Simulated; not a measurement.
**AlC (quartet): one geometry, many settings**

Aim: run AlC (quartet) at one geometry under a spread of methods and options, and see what each costs and gives.

The runs use an electronic-structure code, Gaussian basis; the settings change from run to run.

11 further runs of the same task are left out: 4 that didn't finish, 7 set aside as unsound or not needed.

## Step 1: What is computed

The geometry is a PBE0/def2-TZVP stationary point (not a proven minimum) of the parent state, kept for this charge and spin.

2 atoms, charge 0, spin multiplicity 4.

Atoms are counted from 1 here; the program's logs count them from 0.

Bond lengths: Al1–C2 1.956 Å.

As a file:

| atom | x (Å) | y (Å) | z (Å) |
| --- | --- | --- | --- |
| Al1 | 0.00000 | 0.00000 | 0.00000 |
| C2 | 0.00000 | 0.00000 | 1.95590 |

## Step 2: NEVPT4(SD)(5,5)/STO-3G

The input, in.yaml:

```yaml
crystal:
  periodic: [false, false, false]
  atoms:
    - {symbol: Al, position_ang: [0.000000, 0.000000, 0.000000]}
    - {symbol: C, position_ang: [0.000000, 0.000000, 1.955903]}
basis:
  gaussian: {orbitals: STO-3G}
magnetization: {spin_polarized: false, initial_magnetization: 3}
correlation: {method: fic_nevpt4_sd, electrons: outside_noble_gas, active_space: {window: {electrons: 5, orbitals: 5}}}
accuracy: high
```

Command:

```
$ dft run in.yaml --threads 1 --pin off --events-out ev --progress --plain --max-ram 2393MiB
```

Output:

```text
Functional definition: HF
  name "HF"
  cite "Fock, Z. Phys. 61, 126 (1930) doi:10.1007/BF01340294"
  parent pbe
  exchange = exact_x
  correlation = 0
224 factors; integrals over basis functions are off by at most 6.8e-9 eV
mean field evaluation 1: about -7514.6063 eV, gradient 1.1e1 eV
mean field evaluation 2: about -7514.6191 eV, gradient 1.1e1 eV
mean field evaluation 4: about -7516.2003 eV, gradient 2.7e0 eV
mean field evaluation 8: about -7516.5807 eV, gradient 3.2e-1 eV
mean field evaluation 16: about -7516.5829 eV, gradient 1.5e-8 eV
mean field -7516.58293475 eV, -276.2293279293 hartree, gradient 1.5e-8 eV, S^2 3.750000; 0 other end points of the search recorded, 0 dependent functions left out
reference -7516.58293475 eV, -276.2293279293 hartree; 11, 8 occupied and 3, 6 virtual orbitals, 224 factors
state -7516.98120784 eV, -276.2439641951 hartree
state -7516.98120784 eV, -276.2439641951 hartree; corrected -7517.88544297 eV, -276.2771942232 hartree
Total energy: -7517.88544297 eV, -276.2771942232 hartree
```

It took 0.69 s on 1 thread of Arm Neoverse N1, shared host.

From the report: 8 determinants; active occupations 1.95, 1.00, 1.00, 1.00, 0.05.

## Step 3: CCSDT on UHF/def2-mTZVP

The input, in.yaml:

```yaml
crystal:
  periodic: [false, false, false]
  atoms:
    - {symbol: Al, position_ang: [0.000000, 0.000000, 0.000000]}
    - {symbol: C, position_ang: [0.000000, 0.000000, 1.955903]}
basis:
  gaussian: {orbitals: def2-mTZVP}
magnetization: {spin_polarized: true, initial_magnetization: 3}
correlation: {method: ccsdt, electrons: valence, diis_vectors: 2}
scf: {omitted_lower_state_checks: [cluster_reference]}
```

The command is unchanged.

Output:

```text
Functional definition: HF
  name "HF"
  cite "Fock, Z. Phys. 61, 126 (1930) doi:10.1007/BF01340294"
  parent pbe
  exchange = exact_x
  correlation = 0
these checks for a lower state are left out or cut short: cluster_reference
633 factors; integrals over basis functions are off by at most 1.6e-7 eV
mean field evaluation 1: about -7608.2734 eV, gradient 1.1e1 eV
mean field evaluation 2: about -7608.3193 eV, gradient 1.1e1 eV
mean field evaluation 4: about -7609.6210 eV, gradient 2.1e0 eV
mean field evaluation 8: about -7609.8732 eV, gradient 3.1e-1 eV
mean field evaluation 16: about -7609.8775 eV, gradient 1.6e-6 eV
mean field evaluation 32: about -7609.8773 eV, gradient 5.5e-2 eV
mean field evaluation 64: about -7609.8738 eV, gradient 3.1e-1 eV
mean field -7609.87754035 eV, -279.6578414476 hartree, gradient 1.6e-6 eV, S^2 3.757694; 5 other end points of the search recorded, 0 dependent functions left out
6 core orbitals not correlated: weight in the atoms' cores, before any rotation towards them, 1.000 or more for the frozen orbitals, at most 0.000 for the correlated occupied ones
reference -7609.87754035 eV, -279.6578414476 hartree; 5, 2 occupied and 30, 33 virtual orbitals, 633 factors
second order -2.79755773 eV of doubles, -0.00000000 eV of singles
cycle   1  -3.28588938 eV  change   -4.9e-1 eV  update   8.2e-2
cycle   2  -3.63702586 eV  change   -3.5e-1 eV  update   4.4e-2
cycle   3  -3.71155155 eV  change   -7.5e-2 eV  update   2.8e-2
cycle   4  -3.73942662 eV  change   -2.8e-2 eV  update   1.8e-2
cycle   5  -3.77087356 eV  change   -3.1e-2 eV  update   1.3e-2
cycle   6  -3.77387785 eV  change   -3.0e-3 eV  update   6.8e-3
cycle   7  -3.77585100 eV  change   -2.0e-3 eV  update   4.5e-3
cycle   8  -3.77571050 eV  change    1.4e-4 eV  update   2.4e-3
cycle   9  -3.77450076 eV  change    1.2e-3 eV  update   1.3e-3
cycle  10  -3.77386604 eV  change    6.3e-4 eV  update   8.5e-4
cycle  11  -3.77353194 eV  change    3.3e-4 eV  update   4.6e-4
cycle  12  -3.77335804 eV  change    1.7e-4 eV  update   3.4e-4
cycle  13  -3.77305128 eV  change    3.1e-4 eV  update   2.6e-4
cycle  14  -3.77290034 eV  change    1.5e-4 eV  update   1.8e-4
cycle  15  -3.77262925 eV  change    2.7e-4 eV  update   1.4e-4
cycle  16  -3.77248326 eV  change    1.5e-4 eV  update   9.0e-5
cycle  17  -3.77241390 eV  change    6.9e-5 eV  update   5.6e-5
cycle  18  -3.77236906 eV  change    4.5e-5 eV  update   3.9e-5
cycle  19  -3.77235185 eV  change    1.7e-5 eV  update   2.5e-5
cycle  20  -3.77235558 eV  change   -3.7e-6 eV  update   1.7e-5
cycle  21  -3.77235864 eV  change   -3.1e-6 eV  update   1.3e-5
cycle  22  -3.77236675 eV  change   -8.1e-6 eV  update   9.6e-6
cycle  23  -3.77237445 eV  change   -7.7e-6 eV  update   7.7e-6
cycle  24  -3.77238663 eV  change   -1.2e-5 eV  update   6.2e-6
cycle  25  -3.77239280 eV  change   -6.2e-6 eV  update   4.5e-6
cycle  26  -3.77239770 eV  change   -4.9e-6 eV  update   3.4e-6
cycle  27  -3.77240199 eV  change   -4.3e-6 eV  update   2.5e-6
cycle  28  -3.77240358 eV  change   -1.6e-6 eV  update   1.6e-6
cycle  29  -3.77240393 eV  change   -3.5e-7 eV  update   1.2e-6
cycle  30  -3.77240416 eV  change   -2.3e-7 eV  update   9.0e-7
cycle  31  -3.77240379 eV  change    3.7e-7 eV  update   7.0e-7
cycle  32  -3.77240323 eV  change    5.7e-7 eV  update   5.8e-7
cycle  33  -3.77240258 eV  change    6.4e-7 eV  update   4.4e-7
cycle  34  -3.77240207 eV  change    5.1e-7 eV  update   3.4e-7
cycle  35  -3.77240162 eV  change    4.6e-7 eV  update   2.6e-7
cycle  36  -3.77240123 eV  change    3.9e-7 eV  update   2.0e-7
Total energy: -7613.64994158 eV, -279.7964746357 hartree
Checks for a lower state left out: cluster_reference
```

Wall time 9.5 s (1 thread of Arm Neoverse N1, shared host).

From the report: ⟨S²⟩ of the determinant 3.758 (pure quartet: 3.75); correlation -3.7724 eV; T1 0.052; largest double amplitude 0.10.

## Step 4: NEVPT2(3,7)/6-31G

The input, in.yaml:

```yaml
crystal:
  periodic: [false, false, false]
  atoms:
    - {symbol: Al, position_ang: [0.000000, 0.000000, 0.000000]}
    - {symbol: C, position_ang: [0.000000, 0.000000, 1.955903]}
basis:
  gaussian: {orbitals: 6-31G}
magnetization: {spin_polarized: false, initial_magnetization: 3}
correlation: {method: sc_nevpt2, electrons: outside_noble_gas, active_space: {window: {electrons: 3, orbitals: 7}}}
scf: {lower_state_search: light}
```

Same command.

Output:

```text
Functional definition: HF
  name "HF"
  cite "Fock, Z. Phys. 61, 126 (1930) doi:10.1007/BF01340294"
  parent pbe
  exchange = exact_x
  correlation = 0
265 factors; integrals over basis functions are off by at most 1.1e-4 eV
mean field evaluation 1: about -7607.3626 eV, gradient 6.7e0 eV
mean field evaluation 2: about -7607.3890 eV, gradient 6.7e0 eV
mean field evaluation 4: about -7608.3321 eV, gradient 3.0e0 eV
mean field evaluation 8: about -7608.6595 eV, gradient 8.9e-1 eV
mean field evaluation 16: about -7608.6807 eV, gradient 4.1e-6 eV
mean field evaluation 32: about -7605.2169 eV, gradient 3.6e-1 eV
mean field -7608.68070932 eV, -279.6138587183 hartree, gradient 4.1e-6 eV, S^2 3.750000; 2 other end points of the search recorded, 0 dependent functions left out
reference -7608.68070932 eV, -279.6138587183 hartree; 11, 8 occupied and 11, 14 virtual orbitals, 265 factors
state -7609.03224414 eV, -279.6267773850 hartree
state -7609.03224414 eV, -279.6267773850 hartree; corrected -7610.15966149 eV, -279.6682092083 hartree
WARN: 1 active orbitals are nearly empty or full. The corrections depend on them more than the energy does, and are more stable in an active space without them
Total energy: -7610.15966149 eV, -279.6682092083 hartree
```

It took 2 s on 1 thread of Arm Neoverse N1, shared host.

From the report: 20 determinants; active occupations 0.99, 0.99, 0.99, 0.01, 0.01, 0.01, 0.00. The report marks this result as in doubt.

## Step 5: NEVPT2(3,10)/cc-pVDZ

The input, in.yaml:

```yaml
crystal:
  periodic: [false, false, false]
  atoms:
    - {symbol: Al, position_ang: [0.000000, 0.000000, 0.000000]}
    - {symbol: C, position_ang: [0.000000, 0.000000, 1.955903]}
basis:
  gaussian: {orbitals: cc-pVDZ, point_charges: [{charge: -0.50, position_ang: [3.793, 0.401, -0.991]}]}
magnetization: {spin_polarized: false, initial_magnetization: 3}
correlation: {method: sc_nevpt2, electrons: all, active_space: {window: {electrons: 3, orbitals: 10}}}
scf: {lower_state_search: light}
```

The command is unchanged.

Output:

```text
Functional definition: HF
  name "HF"
  cite "Fock, Z. Phys. 61, 126 (1930) doi:10.1007/BF01340294"
  parent pbe
  exchange = exact_x
  correlation = 0
315 factors; integrals over basis functions are off by at most 6.0e-4 eV
mean field evaluation 1: about -7608.4756 eV, gradient 8.6e0 eV
mean field evaluation 2: about -7608.4776 eV, gradient 8.6e0 eV
mean field evaluation 4: about -7609.4241 eV, gradient 2.8e0 eV
mean field evaluation 8: about -7609.7426 eV, gradient 3.1e-1 eV
mean field evaluation 16: about -7606.4641 eV, gradient 4.8e-1 eV
mean field evaluation 32: about -7609.6475 eV, gradient 1.6e0 eV
mean field -7609.74439925 eV, -279.6529486024 hartree, gradient 1.4e-6 eV, S^2 3.750000; 2 other end points of the search recorded, 0 dependent functions left out
reference -7609.74439925 eV, -279.6529486024 hartree; 11, 8 occupied and 21, 24 virtual orbitals, 315 factors
state -7610.28456296 eV, -279.6727992527 hartree
state -7610.28456296 eV, -279.6727992527 hartree; corrected -7612.72359069 eV, -279.7624318683 hartree
Total energy: -7612.72359069 eV, -279.7624318683 hartree
```

It took 4.9 s on 1 thread of Arm Neoverse N1, shared host.

From the report: 120 determinants; active occupations 0.99, 0.99, 0.99, 0.01, 0.01, 0.01, 0.00, 0.00, 0.00, 0.00.

## Step 6: CCSDT on UHF/cc-pVDZ

The input, in.yaml:

```yaml
crystal:
  periodic: [false, false, false]
  atoms:
    - {symbol: Al, position_ang: [0.000000, 0.000000, 0.000000]}
    - {symbol: C, position_ang: [0.000000, 0.000000, 1.955903]}
basis:
  gaussian: {orbitals: cc-pVDZ}
magnetization: {spin_polarized: true, initial_magnetization: 3}
hamiltonian: {pseudopotentials: {relativity: scalar}}
correlation: {method: ccsdt, electrons: all}
accuracy: high
```

Same command.

Output:

```text
Functional definition: HF
  name "HF"
  cite "Fock, Z. Phys. 61, 126 (1930) doi:10.1007/BF01340294"
  parent pbe
  exchange = exact_x
  correlation = 0
616 factors; integrals over basis functions are off by at most 3.2e-9 eV
mean field evaluation 1: about -7619.5866 eV, gradient 9.1e0 eV
mean field evaluation 2: about -7619.5898 eV, gradient 9.1e0 eV
mean field evaluation 4: about -7620.6252 eV, gradient 1.8e0 eV
mean field evaluation 8: about -7620.8066 eV, gradient 1.7e-1 eV
mean field evaluation 16: about -7620.4134 eV, gradient 4.4e0 eV
mean field evaluation 32: about -7618.3499 eV, gradient 6.4e0 eV
mean field evaluation 64: about -7617.1834 eV, gradient 1.6e1 eV
mean field evaluation 96: about -7616.3636 eV, gradient 1.2e1 eV
mean field evaluation 128: about -7617.0681 eV, gradient 7.2e-1 eV
mean field -7620.80774073 eV, -280.0595189029 hartree, gradient 3.1e-8 eV, S^2 3.756296; 5 other end points of the search recorded, 0 dependent functions left out
determinant -7620.80774073 eV, -280.0595189029 hartree, with singles and doubles -7624.69421308 eV, -280.2023441274 hartree
determinant -7617.96011380 eV, -279.9548705434 hartree, with singles and doubles -7621.88893985 eV, -280.0992522377 hartree
determinant -7617.53391679 eV, -279.9392080921 hartree, with singles and doubles -7621.52536385 eV, -280.0858910662 hartree
reference -7620.80774073 eV, -280.0595189029 hartree; 11, 8 occupied and 21, 24 virtual orbitals, 616 factors
second order -3.01655669 eV of doubles, -0.00000000 eV of singles
cycle   1  -3.56094783 eV  change   -5.4e-1 eV  update   8.4e-2
cycle   2  -3.90955671 eV  change   -3.5e-1 eV  update   4.4e-2
cycle   3  -3.99291872 eV  change   -8.3e-2 eV  update   2.8e-2
cycle   4  -4.02014692 eV  change   -2.7e-2 eV  update   1.8e-2
cycle   5  -4.03993899 eV  change   -2.0e-2 eV  update   1.0e-2
cycle   6  -4.05089632 eV  change   -1.1e-2 eV  update   5.8e-3
cycle   7  -4.05169049 eV  change   -7.9e-4 eV  update   2.3e-3
cycle   8  -4.05499682 eV  change   -3.3e-3 eV  update   1.0e-3
cycle   9  -4.05459435 eV  change    4.0e-4 eV  update   4.3e-4
cycle  10  -4.05441397 eV  change    1.8e-4 eV  update   1.6e-4
cycle  11  -4.05451349 eV  change   -1.0e-4 eV  update   7.7e-5
cycle  12  -4.05456311 eV  change   -5.0e-5 eV  update   4.3e-5
cycle  13  -4.05459269 eV  change   -3.0e-5 eV  update   2.0e-5
cycle  14  -4.05457419 eV  change    1.9e-5 eV  update   1.0e-5
cycle  15  -4.05456248 eV  change    1.2e-5 eV  update   4.1e-6
cycle  16  -4.05456450 eV  change   -2.0e-6 eV  update   2.1e-6
cycle  17  -4.05456611 eV  change   -1.6e-6 eV  update   1.2e-6
cycle  18  -4.05456625 eV  change   -1.5e-7 eV  update   5.9e-7
cycle  19  -4.05456592 eV  change    3.4e-7 eV  update   3.4e-7
cycle  20  -4.05456543 eV  change    4.9e-7 eV  update   1.7e-7
cycle  21  -4.05456535 eV  change    8.3e-8 eV  update   7.8e-8
cycle  22  -4.05456526 eV  change    8.6e-8 eV  update   5.4e-8
cycle  23  -4.05456522 eV  change    4.2e-8 eV  update   3.6e-8
cycle  24  -4.05456520 eV  change    1.3e-8 eV  update   2.9e-8
cycle  25  -4.05456519 eV  change    1.5e-8 eV  update   1.6e-8
cycle  26  -4.05456518 eV  change    8.4e-9 eV  update   8.1e-9
cycle  27  -4.05456518 eV  change    2.9e-9 eV  update   3.9e-9
cycle  28  -4.05456518 eV  change  -1.5e-10 eV  update   1.8e-9
Total energy: -7624.86230591 eV, -280.2085214249 hartree
Relativity: scalar
```

Wall time 38 s (1 thread of Arm Neoverse N1, shared host); peak memory 0.35 GiB.

From the report: ⟨S²⟩ of the determinant 3.756 (pure quartet: 3.75); correlation -4.0546 eV; T1 0.030; largest double amplitude 0.09.

## Step 7: CCSDT(Q)/B/6-31++G**

The input, in.yaml:

```yaml
crystal:
  periodic: [false, false, false]
  atoms:
    - {symbol: Al, position_ang: [0.000000, 0.000000, 0.000000]}
    - {symbol: C, position_ang: [0.000000, 0.000000, 1.955903]}
basis:
  gaussian: {orbitals: "6-31++G**", point_charges: [{charge: 0.50, position_ang: [3.526, 0.352, 0.162]}]}
magnetization: {spin_polarized: false, initial_magnetization: 3}
hamiltonian: {xc: {name: r2SCAN}}
correlation: {method: ccsdt_q_b, electrons: valence, diis_vectors: 2}
output: {forces: true}
```

The command is unchanged.

Output:

```text
Functional definition: r2SCAN
  name "r2SCAN"
  cite "Furness, Kaplan, Ning, Perdew & Sun, J. Phys. Chem. Lett. 11, 8208 (2020) doi:10.1021/acs.jpclett.0c02405"
  cite "Furness, Kaplan, Ning, Perdew & Sun, J. Phys. Chem. Lett. 11, 9248 (2020) doi:10.1021/acs.jpclett.0c03077"
  parent r2scan
  parameter k0 = 0.174
  parameter k1 = 0.065
  parameter a1 = 4.9479
  exchange = r2scan_x(k0 = k0, k1 = k1, a1 = a1)
  correlation = r2scan_c
644 factors; integrals over basis functions are off by at most 1.3e-7 eV
mean field evaluation 1: about -7619.8031 eV, gradient 3.3e1 eV
mean field evaluation 2: about -7619.8013 eV, gradient 3.3e1 eV
mean field evaluation 4: about -7624.4817 eV, gradient 1.3e1 eV
mean field evaluation 8: about -7626.3984 eV, gradient 2.1e-1 eV
mean field evaluation 16: about -7626.4035 eV, gradient 5.9e-4 eV
mean field evaluation 32: about -7608.4297 eV, gradient 1.6e1 eV
mean field -7626.40351571 eV, -280.2651598404 hartree, gradient 6.9e-6 eV, S^2 3.750000; 0 other end points of the search recorded, 0 dependent functions left out
mean field evaluation 64: about -7609.1948 eV, gradient 4.0e-1 eV
mean field evaluation 96: about -7603.2749 eV, gradient 1.6e1 eV
6 core orbitals not correlated: weight in the atoms' cores, before any rotation towards them, 1.000 or more for the frozen orbitals, at most 0.000 for the correlated occupied ones
reference -7608.71282951 eV, -279.6150391137 hartree; 5, 2 occupied and 31, 34 virtual orbitals, 644 factors
second order -3.32696132 eV of doubles, -0.21915690 eV of singles
cycle   1  -3.86324950 eV  change   -3.1e-1 eV  update   8.4e-2
cycle   2  -4.12933058 eV  change   -2.7e-1 eV  update   4.4e-2
cycle   3  -4.29884964 eV  change   -1.7e-1 eV  update   2.2e-2
cycle   4  -4.29796339 eV  change    8.9e-4 eV  update   8.4e-3
cycle   5  -4.30242033 eV  change   -4.5e-3 eV  update   5.8e-3
cycle   6  -4.30501096 eV  change   -2.6e-3 eV  update   4.1e-3
cycle   7  -4.30384642 eV  change    1.2e-3 eV  update   2.6e-3
cycle   8  -4.30419230 eV  change   -3.5e-4 eV  update   1.5e-3
cycle   9  -4.30268851 eV  change    1.5e-3 eV  update   8.3e-4
cycle  10  -4.30247581 eV  change    2.1e-4 eV  update   4.9e-4
cycle  11  -4.30202812 eV  change    4.5e-4 eV  update   3.1e-4
cycle  12  -4.30181268 eV  change    2.2e-4 eV  update   2.2e-4
cycle  13  -4.30171284 eV  change    1.0e-4 eV  update   1.6e-4
cycle  14  -4.30160666 eV  change    1.1e-4 eV  update   1.2e-4
cycle  15  -4.30155275 eV  change    5.4e-5 eV  update   8.8e-5
cycle  16  -4.30154895 eV  change    3.8e-6 eV  update   5.8e-5
cycle  17  -4.30154225 eV  change    6.7e-6 eV  update   4.1e-5
cycle  18  -4.30154869 eV  change   -6.4e-6 eV  update   2.6e-5
cycle  19  -4.30155246 eV  change   -3.8e-6 eV  update   1.8e-5
cycle  20  -4.30155790 eV  change   -5.4e-6 eV  update   1.3e-5
cycle  21  -4.30155996 eV  change   -2.1e-6 eV  update   8.7e-6
cycle  22  -4.30156263 eV  change   -2.7e-6 eV  update   6.7e-6
cycle  23  -4.30156457 eV  change   -1.9e-6 eV  update   4.9e-6
cycle  24  -4.30156561 eV  change   -1.0e-6 eV  update   3.4e-6
cycle  25  -4.30156679 eV  change   -1.2e-6 eV  update   2.6e-6
cycle  26  -4.30156754 eV  change   -7.4e-7 eV  update   1.8e-6
cycle  27  -4.30156768 eV  change   -1.4e-7 eV  update   1.3e-6
cycle  28  -4.30156787 eV  change   -1.9e-7 eV  update   9.5e-7
cycle  29  -4.30156790 eV  change   -3.2e-8 eV  update   6.7e-7
perturbative correction -0.01142350 eV, -0.0004198058 hartree
the calculation of the forces begins
Total energy: -7613.02582091 eV, -279.7735386242 hartree
Atom 0 at     0.000000     0.000000     0.000000 Å, force    -0.041607    -0.004154    -0.204522 eV/Å
Atom 1 at     0.000000     0.000000     1.955903 Å, force     0.033097     0.003304     0.185772 eV/Å
Dipole moment:    -0.225147    -0.022476    -0.314556 e Å
```

Wall time 1.9 min (1 thread of Arm Neoverse N1, shared host); peak memory 0.71 GiB.

From the report: correlation -4.3130 eV; T1 0.021; largest double amplitude 0.07. The orbitals are Kohn-Sham ones, so correlation energy and T1 don't compare with those on Hartree-Fock orbitals.

## Step 8: The runs in one table

 † marks a result that the program doubts.

| level | correlated | functions | energy (eV) | time |
| --- | --- | --- | --- | --- |
| NEVPT4(SD)(5,5)/STO-3G | outside noble gas | 14 | -7517.8854 | 0.69 s |
| CCSDT on UHF/def2-mTZVP | valence | 41 | -7613.6499 | 9.5 s |
| NEVPT2(3,7)/6-31G † | outside noble gas | 22 | -7610.1597 | 2 s |
| NEVPT2(3,10)/cc-pVDZ (beside a point charge) | all | 32 | -7612.7236 | 4.9 s |
| CCSDT on UHF/cc-pVDZ (relativity set) | all | 32 | -7624.8623 | 38 s |
| CCSDT(Q)/B/6-31++G** (beside a point charge, on r2SCAN orbitals) | valence | 42 | -7613.0258 | 1.9 min |

## Step 9: Outcome

```
quantity                                                                      value
    runs                                                                          6
quickest                                             NEVPT4(SD)(5,5)/STO-3G, 0.69 s
 slowest  CCSDT(Q)/B/6-31++G** (beside a point charge, on r2SCAN orbitals), 1.9 min
```

**Reading.** Total energies in different bases, with other cores or another treatment of relativity can't be set against each other. CCSDT(Q)/B/6-31++G** (beside a point charge, on r2SCAN orbitals) took 166 times as long as NEVPT4(SD)(5,5)/STO-3G; the jobs differ in more than the method.
